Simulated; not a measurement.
AlNi (CsCl type, Pm-3m), DFT-LDA with PAW potentials, all energies at zero smearing, with the estimated change up to a 700 eV cutoff added, with one set of potentials and settings (totals compare only within such a set). Cell of 2 atoms (1 Al, 1 Ni): -6287.675 eV.

| element | reference phase | E (eV/atom) |
|---|---|---|
| Al | Fm-3m, 1 atoms in the cell | -512.8748 |
| Ni | Fm-3m, 1 atoms in the cell, spin-polarised | -5773.3873 |

Formation energy per atom, worked out: (-6287.675 − 1×(-512.8748) − 1×(-5773.3873))/2 = -0.707 eV/atom (-68 kJ per mol of atoms), at 0 K, without zero-point energy or fitted corrections.

Measured, for comparison: ΔH_f (eV/atom) -0.64 [room temperature; 298 K; as given in Amanda Wang, Ryan Kingsbury, Matthew McDermott et al., Scientific Reports (2021), doi:10.1038/s41598-021-94550-5] against -0.71. The calculation is for a static lattice.

The LDA relaxation kept the symmetry of its start. No spin polarisation was allowed. The references are the lowest solids computed at this level, not always the standard phases.

Potentials: the earlier of the program's two PAW sets. The files were generated under PBE; for other functionals the program regenerates the frozen cores, and for LDA and PBEsol the local potential too.
